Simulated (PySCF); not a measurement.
# NS (Mononitrogen monosulfide) at UB2PLYP/cc-pVTZ

Aim: the vertical doublet–quartet gap of NS (Mononitrogen monosulfide) at UB2PLYP/cc-pVTZ, from 2 runs. Input form: a Python script.

The calculation is run with PySCF 2.14.0.

4 further runs of the same task are left out: 1 that didn't finish, 3 set aside as unsound or not needed. Runs told in other sessions of the task aren't counted.

### Step 1. The structure to begin with

NS: 2 atoms, total charge 0, spin state doublet. SMILES: `[N]=S`. The coordinates come from a GFN2-xTB relaxation.

Bond lengths: N1–S2 1.463 Å.

### Step 2. A single-point energy at UB2PLYP/cc-pVTZ

input.py

```python
from pyscf import gto, dft, mp

mol = gto.Mole()
mol.atom = '''
N      0.000000     0.000000     0.000000
S      0.000000     0.000000     1.463180
'''
mol.spin = 1
mol.charge = 0
mol.basis = 'cc-pvtz'
mol.verbose = 3
mol.max_memory = 1860
mol.build()

mf = dft.UKS(mol, xc='0.53*HF + 0.47*B88, 0.73*LYP')
mf.conv_tol = 1e-10
mf.grids.level = 5
mf.kernel()
if not mf.converged:
    mf = mf.newton().run(mf.mo_coeff, mf.mo_occ)

pt = mp.MP2(mf, frozen=6).run()
etot = mf.e_tot + 0.27 * pt.e_corr
print('PT2 part  %.8f' % (0.27 * pt.e_corr))
print('E = %.10f Eh' % etot)
```

Launch:

```sh
$ OMP_NUM_THREADS=1 python input.py
```

The log of the run:

```text
WARN: HOMO -0.132705718948928 >= LUMO -0.132705718948926

converged SCF energy = -452.620471899117  <S^2> = 0.77196658  2S+1 = 2.0218472
E(UMP2) = -453.05781845516  E_corr = -0.437346556043505
E(SCS-UMP2) = -453.046279557845  E_corr = -0.425807658728184
PT2 part  -0.11808357
E = -452.7385554692 Eh
```

It took 8.1 s on 1 thread of Arm Neoverse V2, shared host; peak memory 0.31 GiB.

### Step 3. The quartet

input.py

```python
from pyscf import gto, dft, mp

mol = gto.Mole()
mol.atom = '''
N      0.000000     0.000000     0.000000
S      0.000000     0.000000     2.765009
'''
mol.spin = 3
mol.max_memory = 1860
mol.charge = 0
mol.verbose = 4
mol.basis = 'cc-pvtz'
mol.unit = 'bohr'
mol.build()

ks = dft.UKS(mol, xc='0.53*HF + 0.47*B88, 0.73*LYP')
ks.conv_tol = 1e-10
ks.grids.level = 5
ks.kernel()
if not ks.converged:
    ks = ks.newton().run(ks.mo_coeff, ks.mo_occ)

pt = mp.MP2(ks, frozen=6).run()
e_tot = ks.e_tot + 0.27 * pt.e_corr
print('PT2 part  %.8f' % (0.27 * pt.e_corr))
print('E = %.10f Eh' % e_tot)
```

Launch:

```sh
$ OMP_NUM_THREADS=1 python input.py
```

The log of the run:

```text
PySCF version 2.14.0

[INPUT] num. atoms = 2
[INPUT] num. electrons = 23
[INPUT] charge = 0
[INPUT] spin (= nelec alpha-beta = 2S) = 3
[INPUT] symmetry False subgroup None
[INPUT] Mole.unit = bohr
[INPUT] Symbol           X                Y                Z      unit          X                Y                Z       unit  Magmom
[INPUT]  1 N      0.000000000000   0.000000000000   0.000000000000 AA    0.000000000000   0.000000000000   0.000000000000 Bohr   0.0
[INPUT]  2 S      0.000000000000   0.000000000000   1.463179750789 AA    0.000000000000   0.000000000000   2.765009000000 Bohr   0.0

nuclear repulsion = 40.5061972673507
number of shells = 18
number of NR pGTOs = 101
number of NR cGTOs = 64
basis = cc-pvtz
ecp = {}

******** <class 'pyscf.dft.uks.UKS'> ********
method = UKS
initial guess = minao
damping factor = 0
level_shift factor = 0
DIIS = <class 'pyscf.scf.diis.CDIIS'>
diis_start_cycle = 1
diis_space = 8
diis_damp = 0
SCF conv_tol = 1e-10
SCF conv_tol_grad = None
SCF max_cycles = 50
direct_scf = True
direct_scf_tol = 1e-13
number electrons alpha = 13  beta = 10
XC library pyscf.dft.libxc version 7.0.0
    S. Lehtola, C. Steigemann, M. J.T. Oliveira, and M. A.L. Marques.,  SoftwareX 7, 1–5 (2018)
XC functionals = 0.53*HF + 0.47*B88, 0.73*LYP
    A. D. Becke.,  Phys. Rev. A 38, 3098 (1988)
    C. Lee, W. Yang, and R. G. Parr.,  Phys. Rev. B 37, 785 (1988)
    B. Miehlich, A. Savin, H. Stoll, and H. Preuss.,  Chem. Phys. Lett. 157, 200 (1989)
radial grids:
    Treutler-Ahlrichs [JCP 102, 346 (1995); DOI:10.1063/1.469408] (M4) radial grids

becke partition: Becke, JCP 88, 2547 (1988); DOI:10.1063/1.454033
pruning grids: <function nwchem_prune>
grids dens level: 5
symmetrized grids: False
atomic radii adjust function: <function treutler_atomic_radii_adjust>
small_rho_cutoff = 0
Set gradient conv threshold to 1e-05
tot grids = 85168
init E= -452.770037194976
[... the frontier-level lines of each cycle are left out ...]


cycle= 1 E= -452.466671227306  delta_E= 0.303  |g|= 0.16  |ddm|= 1.18
cycle= 2 E= -452.489381928485  delta_E= -0.0227  |g|= 0.076  |ddm|= 0.243
cycle= 3 E= -452.493163709781  delta_E= -0.00378  |g|= 0.0267  |ddm|= 0.0661
cycle= 4 E= -452.494412209511  delta_E= -0.00125  |g|= 0.00958  |ddm|= 0.0447
cycle= 5 E= -452.494566674735  delta_E= -0.000154  |g|= 0.00416  |ddm|= 0.0146
cycle= 6 E= -452.494607358853  delta_E= -4.07e-05  |g|= 0.00345  |ddm|= 0.00903
cycle= 7 E= -452.494618222808  delta_E= -1.09e-05  |g|= 0.00113  |ddm|= 0.00411
cycle= 8 E= -452.494620366079  delta_E= -2.14e-06  |g|= 0.00031  |ddm|= 0.00219
cycle= 9 E= -452.494620590132  delta_E= -2.24e-07  |g|= 9.03e-05  |ddm|= 0.000706
cycle= 10 E= -452.494620612196  delta_E= -2.21e-08  |g|= 3.33e-05  |ddm|= 0.000252
cycle= 11 E= -452.49462061351  delta_E= -1.31e-09  |g|= 5.81e-06  |ddm|= 5.51e-05
cycle= 12 E= -452.494620613562  delta_E= -5.17e-11  |g|= 7.81e-07  |ddm|= 1.13e-05
Extra cycle  E= -452.494620613563  delta_E= -1.08e-12  |g|= 3.58e-07  |ddm|= 7.95e-07
converged SCF energy = -452.494620613563  <S^2> = 3.7779557  2S+1 = 4.0139535

******** <class 'pyscf.mp.ump2.UMP2'> ********
nocc = (np.int64(7), np.int64(4)), nmo = (58, 58)
frozen orbitals 6
E(UMP2) = -452.87037062109  E_corr = -0.375750007527381
E(SCS-UMP2) = -452.852752959272  E_corr = -0.358132345708976
E_corr(same-spin) = -0.107039611527556
E_corr(oppo-spin) = -0.268710395999825
PT2 part  -0.10145250
E = -452.5960731156 Eh
```

Run time: 6.6 s. Hardware: 1 thread of Arm Neoverse V2, shared host; peak memory 0.31 GiB.

### Step 4. What came out

Level: UB2PLYP/cc-pVTZ, 6 core orbitals frozen.

| quantity | value |
| --- | --- |
| doublet: total energy | -452.73856 Eh |
| doublet: dipole moment (SCF part) | 1.83 D |
| doublet: HOMO energy (SCF part's orbitals) (highest over α and β) | -7.53 eV |
| doublet: LUMO energy (SCF part's orbitals) (lowest over α and β) | -1.90 eV |
| doublet: ⟨S²⟩ | 0.772 |
| quartet: total energy | -452.59607 Eh |
| quartet: dipole moment (SCF part) | 0.08 D |
| quartet: HOMO energy (SCF part's orbitals) (highest over α and β) | -7.83 eV |
| quartet: LUMO energy (SCF part's orbitals) (lowest over α and β) | -4.88 eV |
| quartet: ⟨S²⟩ | 3.778 |
| vertical energy of the quartet above the doublet | 3.877 eV |

In words: At this shape the quartet lies 3.88 eV (374 kJ/mol) above the doublet.
